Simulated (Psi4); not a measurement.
**C5H6 (cyclopentadiene): M06-2X/6-31G(d) (spherical functions)**

Aim: the vertical singlet–triplet gap of C5H6 (cyclopentadiene) at M06-2X/6-31G* (spherical functions), from 2 runs. 

The calculation is run with Psi4 1.11.

**Measured values to compare with.**

From NIST CCCBDB, for the gas: dipole moment 0.42 D.

How close the calculation comes is told below.

## 1. The structure to begin with

C5H6: 11 atoms, total charge 0, spin state singlet. As SMILES, `C1=CCC=C1`. The shape is that of a PBE0-D4/def2-TZVP optimisation.

Bond lengths: C1–C2 1.342 Å, C2–C3 1.493 Å, C3–C4 1.493 Å, C1–C5 1.460 Å, C4–C5 1.342 Å, C1–H6 1.082 Å, C2–H7 1.081 Å, C3–H8 1.098 Å, C3–H9 1.098 Å, C4–H10 1.081 Å, C5–H11 1.082 Å. Some angles: C1–C2–C3 109.1°, C2–C1–C5 109.2°, C2–C3–C4 103.4°, C3–C4–C5 109.1°, C1–C5–C4 109.2°, C1–C2–H7 126.8°, C3–C2–H7 124.1°, C2–C1–H6 126.1°, C5–C1–H6 124.7°, C2–C3–H8 112.0°.

## 2. Energy and gradient at M06-2X/6-31G(d) (spherical functions)

Input file c5h6.py:

```python
import psi4

psi4.set_memory(1600000000)
psi4.set_num_threads(1)
psi4.set_output_file('run.log', False)

molecule = psi4.geometry("""
0 1
C     -2.25047484     0.82316470    -0.47847865
C     -1.37572062     0.02910178     1.76576009
C      1.31524938    -0.76496114     1.47738788
C      1.84418373    -0.30613563    -1.25477815
C     -0.24453056     0.61491688    -2.35988998
H     -4.13755535     1.51310371    -0.86152614
H     -2.40996773    -0.04459754     3.52641792
H      1.59776344    -2.75314199     1.99933024
H      2.58155486     0.32711159     2.70608781
H      3.64263608    -0.67501017    -2.15164217
H     -0.43955030     1.12911136    -4.33011844
units au
symmetry c1
""")

options = {'puream': True, 'e_convergence': 1e-09, 'd_convergence': 1e-08, 'scf_type': 'pk', 'dft_radial_points': 99, 'dft_spherical_points': 590}
psi4.set_options(options)

result, w = psi4.gradient("m06-2x/6-31G*", return_wfn=True)
psi4.oeprop(w, "QUADRUPOLE", "MAYER_INDICES", "WIBERG_LOWDIN_INDICES")
print('gradient / Eh bohr^-1')
print(result.np.round(6))
print(f'energy = {w.energy():.10f} Eh')
for k, v in sorted(psi4.core.scalar_variables().items()):
    print(f'{k:45s} {v:18.10f}')
```

On the command line:

```
python c5h6.py
```

run.log:

```text
[...]
  Running in c1 symmetry.
[...]
  Nuclear repulsion =  157.413912428187189
[...]
  Multiplicity = 1
[...]
  Nalpha       = 18
  Nbeta        = 18
[...]
    Number of basis functions: 82
[...]
   @RKS iter   1:  -193.79811353168375   -1.59350e-01   7.25086e-03 ADIIS/DIIS
[...]
   @RKS iter  11:  -194.00215680528984   -1.44951e-12   2.07268e-09 DIIS
[...]
  @RKS Final Energy:  -194.00215680528984
   => Energetics <=
    Nuclear Repulsion Energy =            157.4139124281871887
    One-Electron Energy =                -571.5157710497571770
    Two-Electron Energy =                 234.2380435228833448
    DFT Exchange-Correlation Energy =     -14.1383417066032067
    Empirical Dispersion Energy =           0.0000000000000000
    VV10 Nonlocal Energy =                  0.0000000000000000
    Total Energy =                       -194.0021568052898431
[...]
  -Total Gradient:
     Atom            X                  Y                   Z
    ------   -----------------  -----------------  -----------------
       1        0.005496960232    -0.001275047287    -0.002227133816
       2        0.003849877762    -0.000646947721    -0.002213663103
       3       -0.004557579245     0.002482445469    -0.005137306546
       4       -0.002485289951    -0.000019032030     0.003717939738
       5       -0.002641731884    -0.000363426952     0.005492484208
       6        0.001015526222    -0.000428756867     0.000359528898
       7        0.000506786175     0.000099859050    -0.001109365287
       8        0.000089000675     0.000868850321    -0.000000682730
       9       -0.000396119203    -0.000637321091    -0.000345916984
      10       -0.001135227764     0.000259389225     0.000417617673
      11        0.000249626481    -0.000336292855     0.001041297506
[...]
 Multipole Moments:
 ------------------------------------------------------------------------------------
     Multipole            Electronic (a.u.)      Nuclear  (a.u.)        Total (a.u.)
 ------------------------------------------------------------------------------------
 L = 1.  Multiply by 2.5417464519 to convert [e a0] to [Debye]
 Dipole X            :         -0.6486863            0.7609225            0.1122362
 Dipole Y            :          0.3758088           -0.4410809           -0.0652722
 Dipole Z            :         -0.7332053            0.8601215            0.1269161
 Magnitude           :                                                    0.1815630
 L = 2.  Multiply by 1.3450342976 to convert [e a0^2] to [Debye ang]
 Quadrupole XX       :       -138.9999598          118.1829205          -20.8170392
 Quadrupole XY       :         33.0934802          -34.1749014           -1.0814212
[...]
```

Standard output:

```text
gradient / Eh bohr^-1
[[ 5.497e-03 -1.275e-03 -2.227e-03]
 [ 3.850e-03 -6.470e-04 -2.214e-03]
 [-4.558e-03  2.482e-03 -5.137e-03]
 [-2.485e-03 -1.900e-05  3.718e-03]
 [-2.642e-03 -3.630e-04  5.492e-03]
 [ 1.016e-03 -4.290e-04  3.600e-04]
 [ 5.070e-04  1.000e-04 -1.109e-03]
 [ 8.900e-05  8.690e-04 -1.000e-06]
 [-3.960e-04 -6.370e-04 -3.460e-04]
 [-1.135e-03  2.590e-04  4.180e-04]
 [ 2.500e-04 -3.360e-04  1.041e-03]]
energy = -194.0021568053 Eh
CURRENT ENERGY                                   -194.0021568053
CURRENT REFERENCE ENERGY                         -194.0021568053
DD SOLVATION ENERGY                                 0.0000000000
DFT FUNCTIONAL TOTAL ENERGY                      -194.0021568053
DFT TOTAL ENERGY                                 -194.0021568053
DFT VV10 ENERGY                                     0.0000000000
DFT XC ENERGY                                     -14.1383417066
GRID ELECTRONS ALPHA                               17.9999999364
GRID ELECTRONS BETA                                17.9999999364
GRID ELECTRONS TOTAL                               35.9999998728
NUCLEAR REPULSION ENERGY                          157.4139124282
ONE-ELECTRON ENERGY                              -571.5157710498
PCM POLARIZATION ENERGY                             0.0000000000
PE ENERGY                                           0.0000000000
SCF ITERATION ENERGY                             -194.0021568053
SCF ITERATIONS                                     11.0000000000
SCF TOTAL ENERGY                                 -194.0021568053
TWO-ELECTRON ENERGY                               234.2380435229
XC GRID RADIAL POINTS                              99.0000000000
XC GRID SPHERICAL POINTS                          590.0000000000
XC GRID TOTAL POINTS                           597326.0000000000
```

Wall time 50 s (1 thread of Intel Xeon Platinum 8488C (Sapphire Rapids), shared host); peak memory 0.98 GiB.

## 3. The triplet: the energy at UM06-2X/6-31G(d) (spherical functions)

Input file run.py:

```python
import psi4

psi4.set_memory(1600000000)
psi4.set_num_threads(1)
psi4.set_output_file('c5h6.out', False)

mol = psi4.geometry("""
0 3
C     -2.25047484     0.82316470    -0.47847865
C     -1.37572062     0.02910178     1.76576009
C      1.31524938    -0.76496114     1.47738788
C      1.84418373    -0.30613563    -1.25477815
C     -0.24453056     0.61491688    -2.35988998
H     -4.13755535     1.51310371    -0.86152614
H     -2.40996773    -0.04459754     3.52641792
H      1.59776344    -2.75314199     1.99933024
H      2.58155486     0.32711159     2.70608781
H      3.64263608    -0.67501017    -2.15164217
H     -0.43955030     1.12911136    -4.33011844
units bohr
symmetry c1
no_reorient
no_com
""")

psi4.set_options({
    'basis': '6-31G*',
    'reference': 'uks',
    'puream': True,
    'e_convergence': 1e-09,
    'd_convergence': 1e-08,
    'scf_type': 'pk',
    'dft_radial_points': 99,
    'dft_spherical_points': 590,
    'maxiter': 100,
})

e, wfn = psi4.energy("m06-2x", return_wfn=True)
psi4.oeprop(wfn, "QUADRUPOLE", "MULLIKEN_CHARGES", "WIBERG_LOWDIN_INDICES", title="M06-2X")
print(f'm06-2x energy: {e:.10f} Eh')
```

On the command line:

```
python run.py
```

c5h6.out:

```text
[...]
  Running in c1 symmetry.
[...]
  Nuclear repulsion =  157.413912428187160
[...]
  Multiplicity = 3
[...]
  Nalpha       = 19
  Nbeta        = 17
[...]
    Number of basis functions: 82
[...]
   @UKS iter   1:  -193.68213020076413   -4.33668e-02   6.92904e-03 ADIIS/DIIS
[...]
   @UKS iter  13:  -193.87250252433680   -1.59162e-12   4.78883e-09 DIIS
[...]
   @S^2 Observed:                2.006686016E+00
[...]
  @UKS Final Energy:  -193.87250252433680
   => Energetics <=
    Nuclear Repulsion Energy =            157.4139124281871602
    One-Electron Energy =                -571.2179553968765049
    Two-Electron Energy =                 234.0711305606503458
    DFT Exchange-Correlation Energy =     -14.1395901162977662
    Empirical Dispersion Energy =           0.0000000000000000
    VV10 Nonlocal Energy =                  0.0000000000000000
    Total Energy =                       -193.8725025243367952
[...]
 Multipole Moments:
 ------------------------------------------------------------------------------------
     Multipole            Electronic (a.u.)      Nuclear  (a.u.)        Total (a.u.)
 ------------------------------------------------------------------------------------
 L = 1.  Multiply by 2.5417464519 to convert [e a0] to [Debye]
 Dipole X            :          3.4522071           -3.4328765            0.0193306
 Dipole Y            :         -1.8845421            1.8730965           -0.0114456
 Dipole Z            :          4.2333229           -4.2114436            0.0218793
 Magnitude           :                                                    0.0313588
 L = 2.  Multiply by 1.3450342976 to convert [e a0^2] to [Debye ang]
 Quadrupole XX       :       -139.5547562          118.4941882          -21.0605680
 Quadrupole XY       :         33.5884075          -34.3441925           -0.7557851
[...]
  Mulliken Charges: (a.u.)
   Center  Symbol    Alpha    Beta     Spin     Total
       1     C     3.18270  2.97566  0.20704 -0.15836
       2     C     3.50522  2.64131  0.86391 -0.14653
       3     C     3.11227  3.24953 -0.13726 -0.36180
       4     C     3.50521  2.64130  0.86391 -0.14652
       5     C     3.18270  2.97566  0.20704 -0.15837
       6     H     0.41084  0.42644 -0.01560  0.16272
       7     H     0.39399  0.43994 -0.04594  0.16607
       8     H     0.45111  0.39188  0.05923  0.15702
       9     H     0.45111  0.39191  0.05921  0.15698
      10     H     0.39399  0.43993 -0.04594  0.16607
      11     H     0.41085  0.42644 -0.01560  0.16271
[...]
```

The script printed:

```text
m06-2x energy: -193.8725025243 Eh
```

Run time: 73 s. Hardware: 1 thread of Intel Xeon Platinum 8488C (Sapphire Rapids), shared host; peak memory 0.98 GiB.

## 4. Summary of results

Level: M06-2X/6-31G* (spherical functions).

| quantity | value |
| --- | --- |
| singlet: total energy | -194.00216 Eh |
| singlet: dipole moment | 0.46 D |
| singlet: HOMO energy | -7.23 eV |
| singlet: LUMO energy | 0.82 eV |
| singlet: HOMO–LUMO gap | 8.05 eV |
| singlet: largest force on an atom | 0.376 eV/Å |
| triplet: total energy | -193.87250 Eh |
| triplet: dipole moment | 0.08 D |
| triplet: HOMO energy (highest over α and β) | -3.63 eV |
| triplet: LUMO energy (lowest over α and β) | -2.37 eV |
| triplet: ⟨S²⟩ | 2.007 |
| vertical energy of the triplet above the singlet | 3.528 eV |

At this shape the triplet lies 3.53 eV (340 kJ/mol) above the singlet. The largest force (singlet) is 0.38 eV/Å: the shape isn't a stationary point for this species at this level. At M06-2X/6-31G*: The measured dipole moment is 0.42 D (NIST CCCBDB); the computed value is 0.04 D (10 %) too high.
